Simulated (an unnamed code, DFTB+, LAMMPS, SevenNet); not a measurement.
# Cohesive energy of fcc Pd: levels of theory against measurement

Reference value: 3.93 eV/atom (measured, static lattice: zero-point vibration energy added; as tabulated in Mejia-Rodriguez and Trickey (2018), arXiv:1807.09216).

```tsv
level (code)	value (eV/atom)	cell (Å³/atom)	error (eV/atom)
MEAM library.meam-Pd (LAMMPS)	3.91	14.72	-0.02
GFN1-xTB (DFTB+)	2.94	15.91	-0.99
SevenNet-l3i5 (SevenNet)	3.62	15.46	-0.31
PBE (unnamed code)	3.71	15.33	-0.22
PBE0 (unnamed code)	2.89	14.96	-1.04
```

Leaving aside MEAM library.meam-Pd, GFN1-xTB, SevenNet-l3i5, which can be fitted to such values or carry a doubt: Of these levels PBE (-0.22 eV/atom) comes nearest. PBE0 (-1.04 eV/atom) misses by most. Neither of these two lands within 0.2 eV/atom.

GFN1-xTB: the free atoms are run in the same model without spin. GFN1-xTB: the method was fitted mainly to molecules. SevenNet-l3i5: free atoms can lie outside what these potentials were trained on. PBE and PBE0: the free atom has no moment, as befits palladium's closed 4d shell. Each level is taken at its own relaxed cell. Cutoffs and k meshes differ between the levels. The unnamed code's density-functional and Hartree–Fock values are scalar-relativistic unless marked +SOC, with PAW data made under PBE.

Empirical potentials (MEAM library.meam-Pd) are fitted to chosen data, which need not cover the solid at hand: agreement can be built in, and what lay outside the fit can be far off. Machine-learned potentials (SevenNet-l3i5) are trained on DFT data, which may include these solids.

Differences are worked out from the printed values.

The unnamed code is a first-principles code.
